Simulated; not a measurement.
**Al2 (triplet): the correlation ladder at distance Al1–Al2 = 2.719 Å, cc-pVDZ**

Aim: climb from Hartree-Fock through coupled cluster and multireference methods for Al2 (triplet) at one geometry and basis, and see what each rung misses.

Computed with an electronic-structure code, Gaussian basis. Level: cc-pVDZ, core rule «outside noble gas», up to 10 orbitals frozen.

The runs, in order: UHF; CCSD(T) on ROHF; CCSD(T) on UHF; BCCD(T) on ROHF; CISD; CCSDT(Q) on ROHF; CCSDT(Q) on UHF; CISDTQ; CASSCF and MRCISD+Q, 4 electrons in 4 orbitals; CASSCF and NEVPT2, 4 electrons in 4 orbitals; CASSCF and MRCISD+Q, 6 electrons in 8 orbitals; CASSCF and NEVPT2, 6 electrons in 8 orbitals; Full CI.

22 further runs of the same task are left out: 13 that didn't finish, 9 set aside as unsound or not needed.

## 1. The geometry

The geometry derives from a PBE0/def2-TZVP stationary point (not a proven minimum). One bond is set to the value named and the two fragments are kept rigid.

2 atoms, charge 0, spin multiplicity 3.

Atoms are counted from 1 here; the program's logs count them from 0.

Bond lengths: Al1–Al2 2.719 Å.

In the tables R marks a restricted open-shell determinant and U an unrestricted one; 'pair' is the active space of 4 electrons in 4 orbitals; 'valence' is the active space of 6 electrons in 8 orbitals; energies count from the table's Hartree-Fock row.

## 2. UHF

The input, in.yaml:

```yaml
crystal:
  periodic: [false, false, false]
  atoms:
    - {symbol: Al, position_ang: [0.000000, 0.000000, 0.000000]}
    - {symbol: Al, position_ang: [0.000000, 0.000000, 2.719000]}
basis:
  gaussian: {orbitals: cc-pVDZ}
magnetization: {spin_polarized: true, initial_magnetization: 2}
hamiltonian: {xc: hf}
output: {orbitals: {seedname: orbitals}}
```

Started as:

```
$ dft run in.yaml --threads 1 --pin off --events-out ev --progress --plain --max-ram 2393MiB
```

Output:

```text
Functional definition: HF
  name "HF"
  cite "Fock, Z. Phys. 61, 126 (1930) doi:10.1007/BF01340294"
  parent pbe
  exchange = exact_x
  correlation = 0
364 factors; integrals over basis functions are off by at most 7.6e-4 eV
mean field evaluation 1: about -13163.4775 eV, gradient 2.9e0 eV
mean field evaluation 2: about -13163.5315 eV, gradient 3.0e0 eV
mean field evaluation 4: about -13163.7481 eV, gradient 4.4e-1 eV
mean field evaluation 8: about -13163.7648 eV, gradient 1.4e-1 eV
mean field evaluation 16: about -13163.8083 eV, gradient 4.3e-1 eV
mean field evaluation 32: about -13164.1729 eV, gradient 1.0e-3 eV
mean field evaluation 64: about -13164.0971 eV, gradient 3.1e-1 eV
mean field evaluation 96: about -13164.1661 eV, gradient 1.4e-1 eV
mean field evaluation 128: about -13161.9300 eV, gradient 3.2e0 eV
mean field evaluation 160: about -13164.0781 eV, gradient 5.6e-1 eV
mean field -13164.17292764 eV, -483.7744320941 hartree, gradient 1.1e-6 eV, S^2 2.035047; 4 other end points of the search recorded, 0 dependent functions left out
reference -13164.17292764 eV, -483.7744320941 hartree; 14, 12 occupied and 22, 24 virtual orbitals, 364 factors
Total energy: -13164.17292764 eV, -483.7744320941 hartree
```

Wall time 0.75 s (1 thread of Arm Neoverse V1, shared host).

From the report: ⟨S²⟩ of the determinant 2.035 (pure triplet: 2.00).

## 3. CCSD(T) on ROHF

The input, in.yaml:

```yaml
crystal:
  periodic: [false, false, false]
  atoms:
    - {symbol: Al, position_ang: [0.000000, 0.000000, 0.000000]}
    - {symbol: Al, position_ang: [0.000000, 0.000000, 2.719000]}
basis:
  gaussian: {orbitals: cc-pVDZ}
magnetization: {spin_polarized: false, initial_magnetization: 2}
correlation: {method: ccsd_t, electrons: outside_noble_gas}
```

Launched as before.

Output:

```text
Functional definition: HF
  name "HF"
  cite "Fock, Z. Phys. 61, 126 (1930) doi:10.1007/BF01340294"
  parent pbe
  exchange = exact_x
  correlation = 0
364 factors; integrals over basis functions are off by at most 7.6e-4 eV
mean field evaluation 1: about -13163.4753 eV, gradient 2.4e0 eV
mean field evaluation 2: about -13163.5226 eV, gradient 2.5e0 eV
mean field evaluation 4: about -13163.6527 eV, gradient 2.4e-1 eV
mean field evaluation 8: about -13163.6565 eV, gradient 3.3e-6 eV
mean field evaluation 16: about -13163.6943 eV, gradient 3.0e-1 eV
mean field evaluation 32: about -13163.5729 eV, gradient 8.0e-1 eV
mean field evaluation 64: about -13164.0324 eV, gradient 5.8e-3 eV
mean field evaluation 96: about -13164.0301 eV, gradient 1.6e-1 eV
mean field evaluation 128: about -13163.6565 eV, gradient 9.5e-4 eV
mean field evaluation 160: about -13164.0324 eV, gradient 1.7e-3 eV
mean field evaluation 192: about -13161.6931 eV, gradient 2.5e-1 eV
mean field evaluation 224: about -13161.3899 eV, gradient 2.9e-3 eV
mean field evaluation 256: about -13160.9825 eV, gradient 1.6e-3 eV
mean field evaluation 288: about -13164.0324 eV, gradient 8.2e-3 eV
mean field evaluation 320: about -13161.7310 eV, gradient 6.0e-3 eV
mean field evaluation 352: about -13161.3899 eV, gradient 6.1e-3 eV
mean field evaluation 384: about -13163.5780 eV, gradient 5.0e-1 eV
mean field evaluation 416: about -13162.3877 eV, gradient 9.4e-5 eV
mean field evaluation 448: about -13162.3877 eV, gradient 5.0e-4 eV
mean field -13164.03240638 eV, -483.7692680329 hartree, gradient 5.7e-7 eV, S^2 2.000000; 18 other end points of the search recorded, 0 dependent functions left out
mean field evaluation 480: about -13163.7665 eV, gradient 2.8e-4 eV
mean field evaluation 512: about -13164.0873 eV, gradient 4.3e-1 eV
mean field evaluation 544: about -13163.3950 eV, gradient 3.5e0 eV
determinant -13164.03240638 eV, -483.7692680329 hartree, with singles and doubles -13167.10648735 eV, -483.8822384249 hartree
determinant -13163.65647404 eV, -483.7554527742 hartree, with singles and doubles -13166.89103455 eV, -483.8743206806 hartree
determinant -13162.38768640 eV, -483.7088256884 hartree, with singles and doubles -13165.40203482 eV, -483.8196009498 hartree
determinant -13161.73097010 eV, -483.6846918094 hartree, with singles and doubles -13165.07535375 eV, -483.8075956418 hartree
determinant -13161.38990320 eV, -483.6721578321 hartree, with singles and doubles -13164.97804034 eV, -483.8040194397 hartree
determinant -13160.98253242 eV, -483.6571872319 hartree, with singles and doubles -13164.02758152 eV, -483.7690907225 hartree
determinant -13164.03240638 eV, -483.7692680329 hartree, with singles and doubles -13167.10607608 eV, -483.8822233110 hartree
determinant -13163.65647404 eV, -483.7554527742 hartree, with singles and doubles -13166.89073580 eV, -483.8743097016 hartree
mean field evaluation 576: about -13164.0324 eV, gradient 5.4e-6 eV
10 core orbitals not correlated: weight in the atoms' cores, before any rotation towards them, 1.000 or more for the frozen orbitals, at most 0.000 for the correlated occupied ones
reference -13164.03240638 eV, -483.7692680329 hartree; 4, 2 occupied and 22, 24 virtual orbitals, 364 factors
second order -2.21001204 eV of doubles, -0.06642240 eV of singles
cycle   1  -3.07367222 eV  change   -2.5e-6 eV  update   2.0e-6
perturbative correction -0.12742550 eV, -0.0046828007 hartree
Total energy: -13167.23350410 eV, -483.8869062043 hartree
```

Wall time 2.6 s (1 thread of Arm Neoverse V1, shared host).

From the report: correlation -3.2011 eV; T1 0.028; largest double amplitude 0.10.

## 4. CCSD(T) on UHF

Changes to in.yaml since step 3:

```diff
@@ -7,3 +7,3 @@
   gaussian: {orbitals: cc-pVDZ}
-magnetization: {spin_polarized: false, initial_magnetization: 2}
+magnetization: {spin_polarized: true, initial_magnetization: 2}
 correlation: {method: ccsd_t, electrons: outside_noble_gas}
```

Launched as before.

Output:

```text
Functional definition: HF
  name "HF"
  cite "Fock, Z. Phys. 61, 126 (1930) doi:10.1007/BF01340294"
  parent pbe
  exchange = exact_x
  correlation = 0
364 factors; integrals over basis functions are off by at most 7.6e-4 eV
mean field evaluation 1: about -13163.4775 eV, gradient 2.9e0 eV
mean field evaluation 2: about -13163.5315 eV, gradient 3.0e0 eV
mean field evaluation 4: about -13163.7481 eV, gradient 4.4e-1 eV
mean field evaluation 8: about -13163.7648 eV, gradient 1.4e-1 eV
mean field evaluation 16: about -13163.7665 eV, gradient 3.6e-6 eV
mean field evaluation 32: about -13164.1729 eV, gradient 1.8e-2 eV
mean field evaluation 64: about -13163.4775 eV, gradient 2.9e0 eV
mean field evaluation 96: about -13164.1729 eV, gradient 1.7e-6 eV
mean field evaluation 128: about -13164.1521 eV, gradient 5.6e-1 eV
mean field evaluation 160: about -13163.7413 eV, gradient 5.8e-1 eV
mean field evaluation 192: about -13160.6923 eV, gradient 5.4e0 eV
mean field evaluation 224: about -13162.5888 eV, gradient 1.1e-1 eV
mean field evaluation 256: about -13161.8996 eV, gradient 1.1e-4 eV
mean field evaluation 288: about -13161.7395 eV, gradient 2.8e-3 eV
mean field evaluation 320: about -13161.0261 eV, gradient 2.2e-1 eV
mean field evaluation 352: about -13160.0962 eV, gradient 4.4e0 eV
mean field evaluation 384: about -13162.5897 eV, gradient 1.3e-2 eV
mean field evaluation 416: about -13161.8969 eV, gradient 2.7e-1 eV
mean field evaluation 448: about -13161.4542 eV, gradient 6.4e-5 eV
mean field evaluation 480: about -13161.0588 eV, gradient 3.2e-3 eV
mean field evaluation 512: about -13160.4146 eV, gradient 1.2e-2 eV
mean field evaluation 544: about -13164.1729 eV, gradient 5.8e-3 eV
mean field evaluation 576: about -13161.8762 eV, gradient 1.7e0 eV
mean field evaluation 608: about -13161.6549 eV, gradient 5.2e-1 eV
mean field -13164.17292764 eV, -483.7744320941 hartree, gradient 1.4e-6 eV, S^2 2.035047; 20 other end points of the search recorded, 0 dependent functions left out
determinant -13164.17292764 eV, -483.7744320941 hartree, with singles and doubles -13167.11368397 eV, -483.8825028955 hartree
determinant -13163.76654174 eV, -483.7594976874 hartree, with singles and doubles -13166.90033065 eV, -483.8746623059 hartree
determinant -13162.58970871 eV, -483.7162498713 hartree, with singles and doubles -13165.40863021 eV, -483.8198433258 hartree
determinant -13161.89957399 eV, -483.6908878881 hartree, with singles and doubles -13165.08886653 eV, -483.8080922274 hartree
determinant -13161.73956263 eV, -483.6850075792 hartree, with singles and doubles -13164.52431316 eV, -483.7873452737 hartree
determinant -13161.45416782 eV, -483.6745195135 hartree, with singles and doubles -13164.97806252 eV, -483.8040202550 hartree
determinant -13161.05879583 eV, -483.6599898606 hartree, with singles and doubles -13164.03497368 eV, -483.7693623792 hartree
determinant -13164.17292764 eV, -483.7744320941 hartree, with singles and doubles -13167.11329975 eV, -483.8824887760 hartree
determinant -13163.76654174 eV, -483.7594976874 hartree, with singles and doubles -13166.89971098 eV, -483.8746395334 hartree
10 core orbitals not correlated: weight in the atoms' cores, before any rotation towards them, 1.000 or more for the frozen orbitals, at most 0.000 for the correlated occupied ones
reference -13164.17292764 eV, -483.7744320941 hartree; 4, 2 occupied and 22, 24 virtual orbitals, 364 factors
second order -2.10880332 eV of doubles, -0.00000000 eV of singles
cycle   1  -2.94037417 eV  change   -2.1e-6 eV  update   2.4e-6
perturbative correction -0.12016314 eV, -0.0044159140 hartree
Total energy: -13167.23346495 eV, -483.8869047656 hartree
```

Wall time 2.9 s (1 thread of Arm Neoverse V1, shared host).

From the report: ⟨S²⟩ of the determinant 2.035 (pure triplet: 2.00); correlation -3.0605 eV; T1 0.023; largest double amplitude 0.10.

## 5. BCCD(T) on ROHF

The input, in.yaml:

```yaml
crystal:
  periodic: [false, false, false]
  atoms:
    - {symbol: Al, position_ang: [0.000000, 0.000000, 0.000000]}
    - {symbol: Al, position_ang: [0.000000, 0.000000, 2.719000]}
basis:
  gaussian: {orbitals: cc-pVDZ}
magnetization: {spin_polarized: false, initial_magnetization: 2}
correlation: {method: bccd_t, electrons: outside_noble_gas}
```

Same command.

Output:

```text
Functional definition: HF
  name "HF"
  cite "Fock, Z. Phys. 61, 126 (1930) doi:10.1007/BF01340294"
  parent pbe
  exchange = exact_x
  correlation = 0
364 factors; integrals over basis functions are off by at most 7.6e-4 eV
mean field evaluation 1: about -13163.4753 eV, gradient 2.4e0 eV
mean field evaluation 2: about -13163.5226 eV, gradient 2.5e0 eV
mean field evaluation 4: about -13163.6527 eV, gradient 2.4e-1 eV
mean field evaluation 8: about -13163.6565 eV, gradient 3.3e-6 eV
mean field evaluation 16: about -13163.6943 eV, gradient 3.0e-1 eV
mean field evaluation 32: about -13163.5729 eV, gradient 8.0e-1 eV
mean field evaluation 64: about -13164.0324 eV, gradient 5.8e-3 eV
mean field evaluation 96: about -13164.0301 eV, gradient 1.6e-1 eV
mean field evaluation 128: about -13163.6565 eV, gradient 9.5e-4 eV
mean field evaluation 160: about -13164.0324 eV, gradient 1.7e-3 eV
mean field evaluation 192: about -13161.6931 eV, gradient 2.5e-1 eV
mean field evaluation 224: about -13161.3899 eV, gradient 2.9e-3 eV
mean field evaluation 256: about -13160.9825 eV, gradient 1.6e-3 eV
mean field evaluation 288: about -13164.0324 eV, gradient 8.2e-3 eV
mean field evaluation 320: about -13161.7310 eV, gradient 6.0e-3 eV
mean field evaluation 352: about -13161.3899 eV, gradient 6.1e-3 eV
mean field evaluation 384: about -13163.5780 eV, gradient 5.0e-1 eV
mean field evaluation 416: about -13162.3877 eV, gradient 9.4e-5 eV
mean field evaluation 448: about -13162.3877 eV, gradient 5.0e-4 eV
mean field -13164.03240638 eV, -483.7692680329 hartree, gradient 5.7e-7 eV, S^2 2.000000; 18 other end points of the search recorded, 0 dependent functions left out
mean field evaluation 480: about -13163.7665 eV, gradient 2.8e-4 eV
mean field evaluation 512: about -13164.0873 eV, gradient 4.3e-1 eV
mean field evaluation 544: about -13163.3950 eV, gradient 3.5e0 eV
determinant -13164.03240638 eV, -483.7692680329 hartree, with singles and doubles -13167.10648735 eV, -483.8822384249 hartree
determinant -13163.65647404 eV, -483.7554527742 hartree, with singles and doubles -13166.89103455 eV, -483.8743206806 hartree
determinant -13162.38768640 eV, -483.7088256884 hartree, with singles and doubles -13165.40203482 eV, -483.8196009498 hartree
determinant -13161.73097010 eV, -483.6846918094 hartree, with singles and doubles -13165.07535375 eV, -483.8075956418 hartree
determinant -13161.38990320 eV, -483.6721578321 hartree, with singles and doubles -13164.97804034 eV, -483.8040194397 hartree
determinant -13160.98253242 eV, -483.6571872319 hartree, with singles and doubles -13164.02758152 eV, -483.7690907225 hartree
determinant -13164.03240638 eV, -483.7692680329 hartree, with singles and doubles -13167.10607608 eV, -483.8822233110 hartree
determinant -13163.65647404 eV, -483.7554527742 hartree, with singles and doubles -13166.89073580 eV, -483.8743097016 hartree
mean field evaluation 576: about -13164.0324 eV, gradient 5.4e-6 eV
10 core orbitals not correlated: weight in the atoms' cores, before any rotation towards them, 1.000 or more for the frozen orbitals, at most 0.000 for the correlated occupied ones
reference -13164.03240638 eV, -483.7692680329 hartree; 4, 2 occupied and 22, 24 virtual orbitals, 364 factors
second order -2.21001204 eV of doubles, -0.06642240 eV of singles
cycle   1  -3.07638118 eV  change   -2.7e-3 eV  update   4.4e-3
cycle   2  -3.07426301 eV  change    2.1e-3 eV  update   1.7e-3
cycle   3  -3.07323226 eV  change    1.0e-3 eV  update   8.0e-4
cycle   4  -3.07330727 eV  change   -7.5e-5 eV  update   2.3e-4
cycle   5  -3.07332532 eV  change   -1.8e-5 eV  update   7.6e-5
cycle   6  -3.07331479 eV  change    1.1e-5 eV  update   2.6e-5
cycle   7  -3.07331082 eV  change    4.0e-6 eV  update   9.8e-6
cycle   8  -3.07331058 eV  change    2.4e-7 eV  update   3.4e-6
perturbative correction -0.12752632 eV, -0.0046865060 hartree
Total energy: -13167.23324329 eV, -483.8868966195 hartree
```

Run time: 2.8 s. Hardware: 1 thread of Arm Neoverse V1, shared host.

From the report: correlation -3.2008 eV; largest double amplitude 0.10.

## 6. CISD

Changes to in.yaml since step 5:

```diff
@@ -8,2 +8,2 @@
 magnetization: {spin_polarized: false, initial_magnetization: 2}
-correlation: {method: bccd_t, electrons: outside_noble_gas}
+correlation: {active_space: {ras: {orbitals: [2, 2, 22], electrons: 6, max_holes: 2, max_particles: 2}, fixed_orbitals: true}}
```

Launched as before.

Output:

```text
Functional definition: HF
  name "HF"
  cite "Fock, Z. Phys. 61, 126 (1930) doi:10.1007/BF01340294"
  parent pbe
  exchange = exact_x
  correlation = 0
364 factors; integrals over basis functions are off by at most 7.6e-4 eV
mean field evaluation 1: about -13163.4753 eV, gradient 2.4e0 eV
mean field evaluation 2: about -13163.5226 eV, gradient 2.5e0 eV
mean field evaluation 4: about -13163.6527 eV, gradient 2.4e-1 eV
mean field evaluation 8: about -13163.6565 eV, gradient 3.3e-6 eV
mean field evaluation 16: about -13163.6943 eV, gradient 3.0e-1 eV
mean field evaluation 32: about -13163.4753 eV, gradient 2.4e0 eV
mean field evaluation 64: about -13164.0324 eV, gradient 1.4e-6 eV
mean field evaluation 96: about -13163.8392 eV, gradient 1.0e0 eV
mean field -13164.03240638 eV, -483.7692680329 hartree, gradient 5.7e-7 eV, S^2 2.000000; 13 other end points of the search recorded, 0 dependent functions left out
reference -13164.03240638 eV, -483.7692680329 hartree; 14, 12 occupied and 22, 24 virtual orbitals, 364 factors
state -13166.95949523 eV, -483.8768365640 hartree
Total energy: -13166.95949523 eV, -483.8768365640 hartree
```

Run time: 1.6 s. Hardware: 1 thread of Arm Neoverse V1, shared host.

From the report: 2,666 determinants.

## 7. CCSDT(Q) on ROHF

Changes to in.yaml since step 6:

```diff
@@ -8,2 +8,2 @@
 magnetization: {spin_polarized: false, initial_magnetization: 2}
-correlation: {active_space: {ras: {orbitals: [2, 2, 22], electrons: 6, max_holes: 2, max_particles: 2}, fixed_orbitals: true}}
+correlation: {method: ccsdt_q, electrons: outside_noble_gas}
```

Same command.

Output:

```text
Functional definition: HF
  name "HF"
  cite "Fock, Z. Phys. 61, 126 (1930) doi:10.1007/BF01340294"
  parent pbe
  exchange = exact_x
  correlation = 0
657 factors; integrals over basis functions are off by at most 1.1e-7 eV
mean field evaluation 1: about -13163.4752 eV, gradient 2.4e0 eV
mean field evaluation 2: about -13163.5226 eV, gradient 2.5e0 eV
mean field evaluation 4: about -13163.6528 eV, gradient 2.4e-1 eV
mean field evaluation 8: about -13163.6565 eV, gradient 3.3e-6 eV
mean field evaluation 16: about -13163.6943 eV, gradient 3.0e-1 eV
mean field evaluation 32: about -13163.5729 eV, gradient 8.0e-1 eV
mean field evaluation 64: about -13164.0324 eV, gradient 5.9e-3 eV
mean field evaluation 96: about -13164.0301 eV, gradient 1.6e-1 eV
mean field evaluation 128: about -13163.6565 eV, gradient 9.7e-4 eV
mean field evaluation 160: about -13164.0324 eV, gradient 1.7e-3 eV
mean field evaluation 192: about -13161.6931 eV, gradient 2.5e-1 eV
mean field evaluation 224: about -13161.3899 eV, gradient 9.5e-3 eV
mean field evaluation 256: about -13160.9825 eV, gradient 3.5e-2 eV
mean field evaluation 288: about -13164.0317 eV, gradient 1.1e-1 eV
mean field evaluation 320: about -13161.7309 eV, gradient 5.3e-2 eV
mean field evaluation 352: about -13161.3912 eV, gradient 2.9e-1 eV
mean field evaluation 384: about -13164.0055 eV, gradient 1.2e0 eV
mean field evaluation 416: about -13161.7310 eV, gradient 7.4e-4 eV
mean field evaluation 448: about -13160.9825 eV, gradient 2.5e-4 eV
mean field -13164.03241993 eV, -483.7692685306 hartree, gradient 5.4e-7 eV, S^2 2.000000; 18 other end points of the search recorded, 0 dependent functions left out
mean field evaluation 480: about -13163.9707 eV, gradient 1.0e0 eV
mean field evaluation 512: about -13164.1520 eV, gradient 5.6e-1 eV
mean field evaluation 544: about -13163.7413 eV, gradient 5.8e-1 eV
determinant -13164.03241993 eV, -483.7692685306 hartree, with singles and doubles -13167.10651177 eV, -483.8822393222 hartree
determinant -13163.65649153 eV, -483.7554534167 hartree, with singles and doubles -13166.89105535 eV, -483.8743214448 hartree
determinant -13162.38770496 eV, -483.7088263704 hartree, with singles and doubles -13165.40206706 eV, -483.8196021343 hartree
determinant -13161.73096682 eV, -483.6846916891 hartree, with singles and doubles -13165.07533937 eV, -483.8075951134 hartree
determinant -13161.38990414 eV, -483.6721578666 hartree, with singles and doubles -13164.97806251 eV, -483.8040202547 hartree
determinant -13160.98253904 eV, -483.6571874755 hartree, with singles and doubles -13164.02758440 eV, -483.7690908283 hartree
determinant -13164.03241993 eV, -483.7692685306 hartree, with singles and doubles -13167.10610058 eV, -483.8822242113 hartree
determinant -13163.65649153 eV, -483.7554534167 hartree, with singles and doubles -13166.89075680 eV, -483.8743104733 hartree
10 core orbitals not correlated: weight in the atoms' cores, before any rotation towards them, 1.000 or more for the frozen orbitals, at most 0.000 for the correlated occupied ones
reference -13164.03241993 eV, -483.7692685306 hartree; 4, 2 occupied and 22, 24 virtual orbitals, 657 factors
second order -2.21003318 eV of doubles, -0.06642228 eV of singles
cycle   1  -2.80889671 eV  change   -5.3e-1 eV  update   9.4e-2
cycle   2  -3.18888557 eV  change   -3.8e-1 eV  update   4.7e-2
cycle   3  -3.22935894 eV  change   -4.0e-2 eV  update   1.6e-2
cycle   4  -3.24369363 eV  change   -1.4e-2 eV  update   7.7e-3
cycle   5  -3.24482089 eV  change   -1.1e-3 eV  update   2.7e-3
cycle   6  -3.24278786 eV  change    2.0e-3 eV  update   1.3e-3
cycle   7  -3.24328531 eV  change   -5.0e-4 eV  update   5.7e-4
cycle   8  -3.24373485 eV  change   -4.5e-4 eV  update   2.4e-4
cycle   9  -3.24361786 eV  change    1.2e-4 eV  update   1.1e-4
cycle  10  -3.24351736 eV  change    1.0e-4 eV  update   5.5e-5
cycle  11  -3.24353853 eV  change   -2.1e-5 eV  update   2.5e-5
cycle  12  -3.24355555 eV  change   -1.7e-5 eV  update   1.4e-5
cycle  13  -3.24356698 eV  change   -1.1e-5 eV  update   6.4e-6
cycle  14  -3.24356196 eV  change    5.0e-6 eV  update   3.1e-6
cycle  15  -3.24356025 eV  change    1.7e-6 eV  update   1.1e-6
cycle  16  -3.24356061 eV  change   -3.6e-7 eV  update   5.1e-7
cycle  17  -3.24356089 eV  change   -2.8e-7 eV  update   2.5e-7
perturbative correction -0.00707260 eV, -0.0002599134 hartree
Total energy: -13167.28305342 eV, -483.8887271081 hartree
```

Wall time 6.5 s (1 thread of Arm Neoverse V1, shared host).

From the report: correlation -3.2506 eV; T1 0.029; largest double amplitude 0.13.

(Continued in part 2 of 2.)
